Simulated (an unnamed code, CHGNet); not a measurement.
## How well does each level of theory give the enthalpy of formation of zinc-blende ZnSe?

Reference value: -0.85 eV/atom (measured, 298 K, not corrected to a static lattice; as tabulated in Zhang et al. (2018), doi:10.1038/s41524-018-0065-z).

| level (code) | value (eV/atom) |
|---|---|
| CHGNet-r²SCAN | -0.848 |
| LDA (unnamed code) | -0.668 |
| PBE (unnamed code) | … |
| rVV10 (unnamed code) | -0.688 |
| r²SCAN (unnamed code) | -0.851 |
| B3LYP (VWN-RPA form) (unnamed code) | -0.914 |
| Hartree–Fock (unnamed code) | … |

Q: What belongs in the gaps?

A: 
- PBE (unnamed code), value (eV/atom): -0.714
- Hartree–Fock (unnamed code), value (eV/atom): -1.380

Differences against the reference: CHGNet-r²SCAN +0.002 eV/atom, LDA +0.182 eV/atom, PBE +0.136 eV/atom, rVV10 +0.162 eV/atom, r²SCAN -0.001 eV/atom, B3LYP (VWN-RPA form) -0.064 eV/atom, Hartree–Fock -0.530 eV/atom.

Once the reference is moved by up to 0.030 eV/atom (a margin picked here for doubts on the reference and the settings, and for temperature and zero-point motion) and values within 0.010 eV/atom count as equal, the nearest can be r²SCAN (-0.001 eV/atom), CHGNet-r²SCAN (+0.002 eV/atom) or B3LYP (VWN-RPA form) (-0.064 eV/atom). Farthest off among them: Hartree–Fock (-0.530 eV/atom). Within 0.3 eV/atom: CHGNet-r²SCAN, LDA, PBE, rVV10, r²SCAN, B3LYP (VWN-RPA form).

The measured value isn't corrected to a static lattice, so vibrations enter the comparison.  Hartree–Fock: the cell is over a tenth larger than the published one: the level's own overestimate. The trigonal selenium that the enthalpy is taken against is also far too loosely packed without dispersion, at 61.7 Å3/atom under Hartree–Fock and 43.4 Å3/atom under B3LYP, which enters both values. Each level is taken at its own relaxed cell. The unnamed code's density-functional and Hartree–Fock values are scalar-relativistic unless marked +SOC, with PAW data made under PBE.

Machine-learned potentials (CHGNet-r²SCAN) are trained on DFT data: a solid inside that data is no test of them.

Differences are worked out from the printed values.
